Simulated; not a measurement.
In DFT-PBEsol with PAW potentials, Mg in the hcp (Mg type) structure (P6_3/mmc) relaxes to a = 3.189 Å, c = 5.108 Å. Mg has 12 nearest neighbours from 3.15 Å (anticuboctahedral).

Electronic character: metallic (no gap).

Measured, for comparison: V (Å³/atom) 22.65 [static lattice; 0 K; as given in K. Lejaeghere, V. Van Speybroeck, G. Van Oost et al., Critical reviews in solid state and materials sciences (2013), arXiv:1204.2733] against 22.49. The calculation is for a static lattice.

The cell was relaxed with PBEsol under the symmetry of its start. Axis ratios of metals converge slowly with the k-mesh, so a and c are less sure than the volume.

Potentials: the earlier of the program's two PAW sets. The files were generated under PBE; for other functionals the program regenerates the frozen cores, and for LDA and PBEsol the local potential too.
